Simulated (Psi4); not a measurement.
# C3H5Cl (SMILES C/C=C/Cl) at TPSS/cc-pVDZ

Aim: the vertical singlet–triplet gap of C3H5Cl at TPSS/cc-pVDZ, from 2 runs. 

Program for the calculation: Psi4 1.11.

6 further runs of the same task are left out: 6 that didn't finish.

**What was measured.**

From NIST CCCBDB, for the gas: dipole moment 1.97 D.

How close the calculation comes is told below.

## (1) The molecule

C3H5Cl has 9 atoms, charge 0, and is taken as a singlet. SMILES: `C/C=C/Cl`. The shape is that of a PBE0-D4/def2-TZVP optimisation.

Bond lengths: C1–C2 1.489 Å, C2–C3 1.323 Å, C3–Cl4 1.723 Å, C1–H5 1.094 Å, C1–H6 1.091 Å, C1–H7 1.094 Å, C2–H8 1.086 Å, C3–H9 1.083 Å. Some angles: C1–C2–C3 123.3°, C2–C3–Cl4 123.4°, C1–C2–H8 117.8°, C3–C2–H8 118.8°, C2–C1–H5 110.9°, C2–C1–H6 111.7°, C2–C1–H7 110.9°, C2–C3–H9 123.5°, Cl4–C3–H9 113.2°, H5–C1–H6 108.2°.

## (2) Energy and forces at TPSS/cc-pVDZ

c3h5cl.xyz reads:

```xyz
9
C3H5Cl
C      0.174030     1.081720    -0.481760
C      0.079560    -0.394680    -0.311190
C     -0.271700    -0.974230     0.824660
Cl    -0.380880    -2.682470     1.023190
H     -0.499480     1.426620    -1.272190
H     -0.080490     1.611010     0.438130
H      1.185800     1.376040    -0.776810
H      0.312930    -1.019920    -1.168380
H     -0.519780    -0.424080     1.724330
```

calc.py reads:

```python
import psi4

psi4.set_memory(1600000000)
psi4.set_num_threads(1)
psi4.set_output_file('output.dat', False)

with open('c3h5cl.xyz') as f:
    atoms = ''.join(f.readlines()[2:])
m = psi4.geometry('0 1\n' + atoms + 'symmetry c1\nno_reorient\nno_com')

psi4.set_options(dict(puream=True, e_convergence=1e-09, d_convergence=1e-08, scf_type='pk', dft_radial_points=99, dft_spherical_points=590))

result, w = psi4.gradient("tpss/cc-pVDZ", return_wfn=True)
print('gradient / Eh bohr^-1')
print(result.np.round(6))
print(f'energy = {w.energy():.10f} Eh')
```

Launch:

```bash
$ python calc.py
```

output.dat:

```text
[...]
  Running in c1 symmetry.
[...]
  Nuclear repulsion =  142.331544706865827
[...]
  Multiplicity = 1
[...]
  Nalpha       = 20
  Nbeta        = 20
[...]
    Number of basis functions: 85
[...]
   @RKS iter   1:  -577.13240026356914    4.50652e-02   1.00965e-02 ADIIS/DIIS
[...]
   @RKS iter  12:  -577.55853777901757   -2.61480e-12   4.05734e-09 DIIS
[...]
    Orbital Energies [Eh]
    ---------------------
    Doubly Occupied:
       1A   -100.999710     2A    -10.045706     3A    -10.010543
       4A    -10.009922     5A     -9.238772     6A     -7.019122
       7A     -7.008302     8A     -7.007572     9A     -0.810482
      10A     -0.727580    11A     -0.626921    12A     -0.523578
      13A     -0.429890    14A     -0.410741    15A     -0.385057
      16A     -0.349331    17A     -0.332301    18A     -0.319088
      19A     -0.268708    20A     -0.216047
[...]
  @RKS Final Energy:  -577.55853777901757
   => Energetics <=
    Nuclear Repulsion Energy =            142.3315447068658273
    One-Electron Energy =               -1074.5801585007816357
    Two-Electron Energy =                 401.1458352048218217
    DFT Exchange-Correlation Energy =     -46.4557591899235405
    Empirical Dispersion Energy =           0.0000000000000000
    VV10 Nonlocal Energy =                  0.0000000000000000
    Total Energy =                       -577.5585377790175698
[...]
 Multipole Moments:
 ------------------------------------------------------------------------------------
     Multipole            Electronic (a.u.)      Nuclear  (a.u.)        Total (a.u.)
 ------------------------------------------------------------------------------------
 L = 1.  Multiply by 2.5417464519 to convert [e a0] to [Debye]
 Dipole X            :         11.7667832          -11.6872758            0.0795074
 Dipole Y            :         84.5149658          -83.8196716            0.6952943
 Dipole Z            :        -31.4360217           31.2363603           -0.1996614
 Magnitude           :                                                    0.7277501
[...]
  -Total Gradient:
     Atom            X                  Y                   Z
    ------   -----------------  -----------------  -----------------
       1        0.000064152904    -0.000332984888    -0.000211355502
       2       -0.003606567838    -0.004919474179     0.011725606103
       3        0.002931301069    -0.001167749301    -0.010104246396
       4        0.001192800637     0.015581664230    -0.002455691973
       5        0.004983546636    -0.002862642825     0.006112541154
       6        0.001854961333    -0.004176481655    -0.006737700469
       7       -0.007644449908    -0.002477734893     0.002397267740
       8       -0.001778537890     0.004090512645     0.006467563691
       9        0.002004296110    -0.003728097954    -0.007198361061
[...]
```

Standard output:

```text
gradient / Eh bohr^-1
[[ 6.4000e-05 -3.3300e-04 -2.1100e-04]
 [-3.6070e-03 -4.9190e-03  1.1726e-02]
 [ 2.9310e-03 -1.1680e-03 -1.0104e-02]
 [ 1.1930e-03  1.5582e-02 -2.4560e-03]
 [ 4.9840e-03 -2.8630e-03  6.1130e-03]
 [ 1.8550e-03 -4.1760e-03 -6.7380e-03]
 [-7.6440e-03 -2.4780e-03  2.3970e-03]
 [-1.7790e-03  4.0910e-03  6.4680e-03]
 [ 2.0040e-03 -3.7280e-03 -7.1980e-03]]
energy = -577.5585377790 Eh
```

It took 62 s on 1 thread of Intel Xeon Platinum 8488C (Sapphire Rapids), shared host; peak memory 1.1 GiB.

## (3) The triplet at the same level

c3h5cl.xyz is that of step 2.

run.py reads:

```python
import numpy as np
from ase.calculators.psi4 import Psi4
from ase.io import read

a = read('c3h5cl.xyz')
calc = Psi4(atoms=a, method='tpss', basis='cc-pVDZ', memory='1600MB', num_threads=1, charge=0, multiplicity=3, label='calc', reference='uks')
calc.psi4.set_options({'puream': True, 'e_convergence': 1e-09, 'd_convergence': 1e-08, 'scf_type': 'pk', 'dft_radial_points': 99, 'dft_spherical_points': 590, 'maxiter': 100})
a.calc = calc

forces = a.get_forces()
print(f'energy: {a.get_potential_energy():.6f} eV')
print('forces / eV A^-1')
print(np.round(forces, 5))
```

Launch:

```bash
$ python run.py
```

calc.dat, cut to the lines that bear on the results:

```text
[...]
  Running in c1 symmetry.
[...]
  Nuclear repulsion =  142.331544706865827
[...]
  Multiplicity = 3
[...]
  Nalpha       = 21
  Nbeta        = 19
[...]
    Number of basis functions: 85
[...]
   @UKS iter   1:  -576.68926713355347    4.88198e-01   1.23683e-02 DIIS/ADIIS
[...]
   @UKS iter  15:  -577.40414927881181    0.00000e+00   4.37660e-09 DIIS
[...]
   @S^2 Observed:                2.008183305E+00
[...]
  @UKS Final Energy:  -577.40414927881181
   => Energetics <=
    Nuclear Repulsion Energy =            142.3315447068658273
    One-Electron Energy =               -1074.2226840648600046
    Two-Electron Energy =                 400.9895179087241104
    DFT Exchange-Correlation Energy =     -46.5025278295417337
    Empirical Dispersion Energy =           0.0000000000000000
    VV10 Nonlocal Energy =                  0.0000000000000000
    Total Energy =                       -577.4041492788118148
[...]
 Multipole Moments:
 ------------------------------------------------------------------------------------
     Multipole            Electronic (a.u.)      Nuclear  (a.u.)        Total (a.u.)
 ------------------------------------------------------------------------------------
 L = 1.  Multiply by 2.5417464519 to convert [e a0] to [Debye]
 Dipole X            :         -1.3274578            1.3744873            0.0470296
 Dipole Y            :         -9.4299614            9.9170871            0.4871257
 Dipole Z            :          3.5570595           -3.6673207           -0.1102612
 Magnitude           :                                                    0.5016580
[...]
  -Total Gradient:
     Atom            X                  Y                   Z
    ------   -----------------  -----------------  -----------------
       1        0.002036400690     0.013083614322    -0.005624430167
       2       -0.053369522648    -0.075969235717     0.173799898569
       3        0.054473918550     0.077955847018    -0.177313222987
       4       -0.001176667957     0.000729635033     0.004042386908
       5        0.006150022843    -0.006168800525     0.008545746779
       6        0.001874655518    -0.005035684333    -0.006891880130
       7       -0.010123032278    -0.005683097080     0.003762446533
       8       -0.001988415382     0.001670015360     0.006953736624
       9        0.002124494862    -0.000575139182    -0.007280235684
[...]
```

Standard output:

```text
energy: -15711.967198 eV
forces / eV A^-1
[[-0.10472 -0.67279  0.28922]
 [ 2.74437  3.9065  -8.93715]
 [-2.80116 -4.00865  9.11781]
 [ 0.06051 -0.03752 -0.20787]
 [-0.31625  0.31721 -0.43944]
 [-0.0964   0.25895  0.35439]
 [ 0.52055  0.29224 -0.19347]
 [ 0.10225 -0.08588 -0.35758]
 [-0.10925  0.02957  0.37436]]
```

Wall time 1.7 min (1 thread of Intel Xeon Platinum 8488C (Sapphire Rapids), shared host); peak memory 1.2 GiB.

## (4) What came out

At TPSS/cc-pVDZ:

```
                                        quantity          value
                           singlet: total energy  -577.55854 Eh
                          singlet: dipole moment         1.85 D
                            singlet: HOMO energy       -5.88 eV
                            singlet: LUMO energy       -0.50 eV
                          singlet: HOMO–LUMO gap        5.37 eV
               singlet: largest force on an atom     0.813 eV/Å
                           triplet: total energy  -577.40415 Eh
                          triplet: dipole moment         1.28 D
     triplet: HOMO energy (highest over α and β)       -1.76 eV
                                   triplet: ⟨S²⟩          2.008
               triplet: largest force on an atom    10.347 eV/Å
vertical energy of the triplet above the singlet       4.201 eV
```

What this shows: At this shape the triplet lies 4.20 eV (97 kcal/mol) above the singlet. The largest force (singlet) is 0.81 eV/Å: the shape isn't a stationary point for this species at this level. At TPSS/cc-pVDZ: The measured dipole moment is 1.97 D (NIST CCCBDB); the computed value is 0.12 D (6 %) too low.
